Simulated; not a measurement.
# NHS2 (singlet): trial inputs and their diagnosis at distance N1–S2 = 4.320 Å

3 inputs are run for NHS2 (singlet) as typed; the log has to tell whether the result can be used and what must change.

The runs use an electronic-structure code, Gaussian basis; the settings change from run to run.

33 further runs of the same task are left out: 10 for a known fault of the program, 1 for a mislabelled method, 19 that didn't finish, 3 set aside as unsound or not needed.

## Step 1: What is computed

The geometry derives from a PBE0/def2-TZVP stationary point (not a proven minimum). One bond is set to the value named and the two fragments are kept rigid.

4 atoms, charge 0, spin multiplicity 1.

Atoms are counted from 1 here; the program's logs count them from 0.

Bond lengths: N1–S3 1.617 Å, N1–H4 1.020 Å. Angles: S3–N1–H4 113.9°.

## Step 2: Try 1

in.yaml

```yaml
crystal:
  periodic: [false, false, false]
  atoms:
    - {symbol: N, position_ang: [0.000000, -0.961233, 1.001158]}
    - {symbol: S, position_ang: [0.000000, 0.788373, -2.948688]}
    - {symbol: S, position_ang: [0.000000, -0.306221, 2.479889]}
    - {symbol: H, position_ang: [0.000000, -1.980759, 1.001158]}
basis:
  gaussian: {orbitals: cc-pVDZ}
correlation: {method: sc_nevpt2, electrons: outside_noble_gas, active_space: {window: {electrons: 2, orbitals: 2}, states: [{multiplicity: 2, weights: [1, 1, 1, 1, 1, 1, 1, 1, 1, 1, 1, 1, 1, 1, 1, 1, 1, 1, 1, 1, 1, 1, 1, 1, 1, 1, 1, 1, 1, 1]}]}}
```

Command:

```sh
$ dft run in.yaml --threads 1 --pin off --events-out ev --progress --plain --max-ram 2393MiB
```

Output:

```text
Functional definition: HF
  name "HF"
  cite "Fock, Z. Phys. 61, 126 (1930) doi:10.1007/BF01340294"
  parent pbe
  exchange = exact_x
  correlation = 0
1019 factors; integrals over basis functions are off by at most 2.1e-7 eV
mean field evaluation 1: about -23097.5630 eV, gradient 4.6e1 eV
mean field evaluation 2: about -23097.5914 eV, gradient 4.6e1 eV
mean field evaluation 4: about -23087.7094 eV, gradient 5.5e1 eV
mean field evaluation 8: about -23126.6482 eV, gradient 3.1e0 eV
mean field evaluation 16: about -23126.6854 eV, gradient 2.6e-2 eV
mean field evaluation 32: about -23126.7628 eV, gradient 1.5e-6 eV
mean field evaluation 64: about -23123.9778 eV, gradient 2.4e0 eV
mean field evaluation 96: about -23126.7259 eV, gradient 3.8e-1 eV
mean field evaluation 128: about -23121.9946 eV, gradient 2.4e1 eV
mean field evaluation 160: about -23126.7573 eV, gradient 4.2e-1 eV
mean field evaluation 192: about -23115.1111 eV, gradient 1.7e1 eV
mean field evaluation 224: about -23115.6252 eV, gradient 1.4e1 eV
mean field evaluation 256: about -23125.0662 eV, gradient 1.9e1 eV
mean field evaluation 288: about -23126.7611 eV, gradient 6.5e-1 eV
mean field -23126.76282517 eV, -849.8928579422 hartree, gradient 1.5e-6 eV, S^2 0.000000; 17 other end points of the search recorded, 0 dependent functions left out; unrestricted orbitals would lower it
reference -23126.76282517 eV, -849.8928579422 hartree; 20, 20 occupied and 35, 35 virtual orbitals, 1019 factors
Error: 2 electrons in 2 orbitals have no state of multiplicity 2
```

Wall time 5 s (1 thread of Arm Neoverse V2, shared host).

What is wrong: The run stopped with an error. The list of states asked for (weights, spin or count) can't be met. Fix: mend what the message names.

## Step 3: Try 2

in.yaml

```yaml
crystal:
  periodic: [false, false, false]
  atoms:
    - {symbol: N, position_ang: [0.000000, -0.961233, 1.001158]}
    - {symbol: S, position_ang: [0.000000, 0.788373, -2.948688]}
    - {symbol: S, position_ang: [0.000000, -0.306221, 2.479889]}
    - {symbol: H, position_ang: [0.000000, -1.980759, 1.001158]}
basis:
  gaussian: {orbitals: 6-31G}
correlation: {active_space: {window: {electrons: 2, orbitals: 2}, states: [{multiplicity: 1, weights: [1, 1, 1, 1, 1, 1, 1, 1, 1, 1, 1, 1, 1, 1, 1, 1, 1, 1, 1, 1, 1, 1, 1, 1, 1, 1, 1, 1, 1, 1]}]}}
```

Launched as before.

Output:

```text
Functional definition: HF
  name "HF"
  cite "Fock, Z. Phys. 61, 126 (1930) doi:10.1007/BF01340294"
  parent pbe
  exchange = exact_x
  correlation = 0
758 factors; integrals over basis functions are off by at most 8.8e-8 eV
mean field evaluation 1: about -23094.3860 eV, gradient 4.3e1 eV
mean field evaluation 2: about -23094.3886 eV, gradient 4.3e1 eV
mean field evaluation 4: about -23084.3561 eV, gradient 5.5e1 eV
mean field evaluation 8: about -23122.3553 eV, gradient 1.0e1 eV
mean field evaluation 16: about -23123.6437 eV, gradient 1.5e-4 eV
mean field evaluation 32: about -23123.5389 eV, gradient 5.9e-1 eV
mean field evaluation 64: about -23123.5510 eV, gradient 2.7e-1 eV
mean field evaluation 96: about -23123.6367 eV, gradient 4.5e-1 eV
mean field evaluation 128: about -23123.5423 eV, gradient 1.8e-6 eV
mean field evaluation 160: about -23115.0138 eV, gradient 9.3e0 eV
mean field evaluation 192: about -23123.5891 eV, gradient 2.0e-1 eV
mean field evaluation 224: about -23123.5488 eV, gradient 2.7e-1 eV
mean field -23123.64371844 eV, -849.7782328841 hartree, gradient 2.7e-6 eV, S^2 0.000000; 19 other end points of the search recorded, 0 dependent functions left out
reference -23123.64371844 eV, -849.7782328841 hartree; 20, 20 occupied and 17, 17 virtual orbitals, 758 factors
Error: 30 states are sought, and the space of determinants holds 3 states of this symmetry and spin
```

It took 2.2 s on 1 thread of Arm Neoverse V2, shared host.

Diagnosis: The run stopped with an error. The list of states asked for (weights, spin or count) can't be met. Cure: mend what the message names.

## Step 4: Try 3

in.yaml

```yaml
crystal:
  periodic: [false, false, false]
  atoms:
    - {symbol: N, position_ang: [0.000000, -0.961233, 1.001158]}
    - {symbol: S, position_ang: [0.000000, 0.788373, -2.948688]}
    - {symbol: S, position_ang: [0.000000, -0.306221, 2.479889]}
    - {symbol: H, position_ang: [0.000000, -1.980759, 1.001158]}
basis:
  gaussian: {orbitals: cc-pVDZ}
hamiltonian: {xc: r2scan}
correlation: {active_space: {window: {electrons: 2, orbitals: 2}}}
accuracy: high
```

Same command.

Output:

```text
Error: invalid value for `correlation.active_space`: it starts from restricted Hartree–Fock orbitals; set hamiltonian.xc: hf without magnetization.spin_polarized
```

Run time: 0.03 s. Hardware: 1 thread of Arm Neoverse V2, shared host.

Diagnosis: The run was refused. An active space is asked on a functional's orbitals. Fix: start from Hartree-Fock.

## Step 5: How the runs ended

```
try                level                ended                                                               cause    time
  1  NEVPT2(2,2)/cc-pVDZ  stopped by an error  the list of states asked for (weights, spin or count) can't be met     5 s
  2    CASSCF(2,2)/6-31G  stopped by an error  the list of states asked for (weights, spin or count) can't be met   2.2 s
  3  CASSCF(2,2)/cc-pVDZ              refused                 an active space is asked on a functional's orbitals  0.03 s
```

2 stopped by an error, 1 refused.
